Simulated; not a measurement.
In PBEsol (plane waves, PAW), Sc in the hcp (Mg type) structure (P6_3/mmc) relaxes to a = 3.277 Å, c = 5.082 Å. Sc has 12 nearest neighbours from 3.17 Å (anticuboctahedral).

Electronic character: metallic (no gap).

Measured, for comparison: V (Å³/atom) 24.77 [static lattice; 0 K; as given in K. Lejaeghere, V. Van Speybroeck, G. Van Oost et al., Critical reviews in solid state and materials sciences (2013), arXiv:1204.2733] against 23.63. The calculation is for a static lattice.

The cell was relaxed with PBEsol under the symmetry of its start. The run is not spin-polarised. Axis ratios of metals converge slowly with the k-mesh, so a and c are less sure than the volume.

Potentials: the earlier of the program's two PAW sets. The files were generated under PBE; for other functionals the program regenerates the frozen cores, and for LDA and PBEsol the local potential too.
